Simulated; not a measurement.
CoO: ordering temperature by several functionals

Given:

```yaml
crystal:
  lattice:
    - [1.50547, 0.86918, 2.43993]
    - [-1.50547, 0.86918, 2.43993]
    - [0.00000, -1.73837, 2.43993]
  atoms:
    - { symbol: Co, position: [0.00000, 0.00000, 0.00000] }
    - { symbol: O, position: [0.50000, 0.50000, 0.50000] }
```

All levels run on one cell, taken as given; the pressures of the states tabled below differ: LDA -20, PBE -3, PBEsol -12 GPa.

All runs by the program (plane waves, PAW, no spin-orbit coupling). Each level starts from the same collinear signs and may move once to an order that its couplings favour. T is the Tyablikov value of a classical Heisenberg model on couplings at constrained moments; it is listed only where the order reached is stable and of the measured type (ferro-, ferri- or compensated antiferromagnetic; the pattern itself was not checked), and not for crystals whose measured order is non-collinear or of long period.

```tsv
level	largest site moment (μB, in a sphere of 0.41 times the shortest bond)	state reached	T (K)	rough cost of the first couplings against PBE (one kind of shared host)
LDA	2.30	antiferromagnetic (compensated), doubled cell, metal, with a large smearing term in a cell that keeps its symmetry	not comparable	within a factor of 2
PBE	2.37	antiferromagnetic (compensated), doubled cell, metal, with a large smearing term in a cell that keeps its symmetry	470	1
PBEsol	2.36	antiferromagnetic (compensated), doubled cell, metal, with a large smearing term in a cell that keeps its symmetry	not comparable	within a factor of 2
```

How do these compare with the measured Néel temperature?

Measured: 290 K (measured; Pavel Pokhilko, Dominika Zgid, The Journal of Physical Chemistry Letters (2023), arXiv:2209.14904). PBE gives 1.6 times that, but from a metallic state, whereas real CoO is an insulator. LDA and PBEsol give no value: at these levels the order reached is unstable against spin rotations. Classical moments lower the value against quantum spins, most for small spins.

The program is a first-principles code.
